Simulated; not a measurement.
MgS (rock salt, Fm-3m), plane-wave PAW PBE, all energies at zero smearing, with the estimated change up to a 700 eV cutoff added, with one set of potentials and settings (totals compare only within such a set). Cell of 2 atoms (1 Mg, 1 S): -2828.749 eV.

```json
[
 {"element": "Mg", "reference phase": "P6_3/mmc, 2 atoms in the cell", "E (eV/atom)": "-1923.8026"},
 {"element": "S", "reference phase": "Fddd, 32 atoms in the cell", "E (eV/atom)": "-902.0599"}
]
```

Formation energy per atom, worked out: (-2828.749 − 1×(-1923.8026) − 1×(-902.0599))/2 = -1.443 eV/atom (-139 kJ per mol of atoms), at 0 K, without zero-point energy or fitted corrections.

Measured, for comparison: ΔH_f (eV/atom) -1.79 [room temperature; 298 K; as given in Yubo Zhang, Daniil A. Kitchaev, Julia Yang et al., npj Computational Materials (2018), doi:10.1038/s41524-018-0065-z] against -1.44. The calculation is for a static lattice.

The PBE relaxation kept the symmetry of its start; phonons on a q-mesh show no instability. The references are the lowest solids computed at this level, not always the standard phases.

Potentials: the later of the program's two PAW sets.
